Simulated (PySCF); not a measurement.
**NaCl (SMILES [Na][Cl]) at PBE0/STO-6G**

Aim: the energy change on altering one bond length of NaCl at PBE0/STO-6G, from 2 runs. 

Program for the calculation: PySCF 2.14.0.

12 further runs of the same task are left out: 12 set aside as unsound or not needed.

**1. The molecule**

The species is NaCl (2 atoms), meant as a singlet with charge 0. SMILES: `[Na][Cl]`. The coordinates come from a PBE0-D4/def2-TZVP relaxation.

Bond lengths: Na1–Cl2 2.358 Å.

**2. The energy at PBE0/STO-6G**

Input file calc.py:

```python
from pyscf import gto, dft

molecule = gto.Mole()
molecule.atom = 'Na -0.989600 0.304100 -0.517000; Cl 1.019100 -0.364200 0.521000'
molecule.max_memory = 1860
molecule.basis = 'sto-6g'
molecule.verbose = 3
molecule.build()

calc0 = dft.RKS(molecule, xc='pbe0')
calc0.conv_tol = 1e-10
calc0.grids.level = 5
calc0.kernel()
if not calc0.converged:
    calc0 = calc0.newton().run(calc0.mo_coeff, calc0.mo_occ)

e_tot = calc0.e_tot
print(f'total energy: {e_tot:.8f} hartree')
```

Launch:

```sh
$ OMP_NUM_THREADS=1 python calc.py
```

Log:

```text
converged SCF energy = -620.103291572887
total energy: -620.10329157 hartree
```

It took 1.8 s on 1 thread of Arm Neoverse V1, shared host; peak memory 0.17 GiB.

**3. The distorted shape at the same level**

Input file job.py:

```python
from pyscf import gto, dft

mol = gto.M(
    atom='Na -1.391349 0.437763 -0.724605; Cl 1.019100 -0.364200 0.521000',
    verbose=4,
    max_memory=1860,
    basis='sto-6g',
)

mf = dft.RKS(mol, xc='pbe0')
mf.conv_tol = 1e-10
mf.grids.level = 5
mf.kernel()
if not mf.converged:
    mf = mf.newton().run(mf.mo_coeff, mf.mo_occ)

etot = mf.e_tot
print('Final energy', etot)
```

Launch:

```sh
$ OMP_NUM_THREADS=1 python job.py
```

Log:

```text
PySCF version 2.14.0

[INPUT] num. atoms = 2
[INPUT] num. electrons = 28
[INPUT] charge = 0
[INPUT] spin (= nelec alpha-beta = 2S) = 0
[INPUT] symmetry False subgroup None
[INPUT] Mole.unit = angstrom
[INPUT] Symbol           X                Y                Z      unit          X                Y                Z       unit  Magmom
[INPUT]  1 Na    -1.391349000000   0.437763000000  -0.724605000000 AA   -2.629268553687   0.827252177468  -1.369304998490 Bohr   0.0
[INPUT]  2 Cl     1.019100000000  -0.364200000000   0.521000000000 AA    1.925819893544  -0.688238254567   0.984547310898 Bohr   0.0

nuclear repulsion = 34.9754793937962
number of shells = 10
number of NR pGTOs = 108
number of NR cGTOs = 18
basis = sto-6g
ecp = {}

******** <class 'pyscf.dft.rks.RKS'> ********
method = RKS
initial guess = minao
damping factor = 0
level_shift factor = 0
DIIS = <class 'pyscf.scf.diis.CDIIS'>
diis_start_cycle = 1
diis_space = 8
diis_damp = 0
SCF conv_tol = 1e-10
SCF conv_tol_grad = None
SCF max_cycles = 50
direct_scf = True
direct_scf_tol = 1e-13
XC library pyscf.dft.libxc version 7.0.0
    S. Lehtola, C. Steigemann, M. J.T. Oliveira, and M. A.L. Marques.,  SoftwareX 7, 1–5 (2018)
XC functionals = pbe0
radial grids:
    Treutler-Ahlrichs [JCP 102, 346 (1995); DOI:10.1063/1.469408] (M4) radial grids

becke partition: Becke, JCP 88, 2547 (1988); DOI:10.1063/1.454033
pruning grids: <function nwchem_prune>
grids dens level: 5
symmetrized grids: False
atomic radii adjust function: <function treutler_atomic_radii_adjust>
small_rho_cutoff = 0
Set gradient conv threshold to 1e-05
Initial guess from minao.
tot grids = 83648
init E= -619.513180075006
  HOMO = -0.461960238725857  LUMO = 0.104497267628316  gap/eV = 15.41409
cycle= 1 E= -620.031993504417  delta_E= -0.519  |g|= 0.238  |ddm|=  1.1
  HOMO = 0.0106258496547282  LUMO = 0.146201471606288  gap/eV = 3.68920
cycle= 2 E= -620.051443046763  delta_E= -0.0194  |g|= 0.156  |ddm|= 0.87
  HOMO = -0.0244902324849161  LUMO = 0.179370645374396  gap/eV = 5.54734
cycle= 3 E= -620.057473170624  delta_E= -0.00603  |g|= 0.00358  |ddm|= 0.231
  HOMO = -0.0301412950677418  LUMO = 0.181364458880615  gap/eV = 5.75536
cycle= 4 E= -620.057475938784  delta_E= -2.77e-06  |g|= 0.000379  |ddm|= 0.00469
  HOMO = -0.0297013451634297  LUMO = 0.181174667727577  gap/eV = 5.73823
cycle= 5 E= -620.057476028095  delta_E= -8.93e-08  |g|= 2.5e-05  |ddm|= 0.0013
  HOMO = -0.0297099620526235  LUMO = 0.181176728689939  gap/eV = 5.73852
cycle= 6 E= -620.057476028704  delta_E= -6.09e-10  |g|= 1.28e-06  |ddm|= 0.00012
  HOMO = -0.0297082725314294  LUMO = 0.181176173030835  gap/eV = 5.73846
cycle= 7 E= -620.057476028705  delta_E= -9.09e-13  |g|= 1.89e-08  |ddm|= 3.44e-06
  HOMO = -0.0297082493409847  LUMO = 0.181176165760829  gap/eV = 5.73846
Extra cycle  E= -620.057476028705  delta_E=    0  |g|= 2.54e-09  |ddm|= 9.66e-08
converged SCF energy = -620.057476028705
Final energy -620.0574760287049
```

Wall time 1.9 s (1 thread of Arm Neoverse V1, shared host); peak memory 0.17 GiB.

**4. Summary of results**

Level: PBE0/STO-6G.

```
                                                           quantity          value
                                          first shape: total energy  -620.10329 Eh
                                         first shape: dipole moment         9.42 D
                                           first shape: HOMO energy       -1.97 eV
                                           first shape: LUMO energy        6.19 eV
                                         first shape: HOMO–LUMO gap        8.16 eV
                                      distorted shape: total energy  -620.05748 Eh
                                     distorted shape: dipole moment        11.81 D
                                       distorted shape: HOMO energy       -0.81 eV
                                       distorted shape: LUMO energy        4.93 eV
                                     distorted shape: HOMO–LUMO gap        5.74 eV
energy change with the Na1–Cl2 bond stretched from 2.358 to 2.829 Å       1.247 eV
```

In words: With the Na1–Cl2 bond stretched from 2.358 to 2.829 Å the energy rises by 1.25 eV (29 kcal/mol). The first shape isn't relaxed at this level, so the change isn't measured from a minimum. The minimal basis adds a large error of its own.
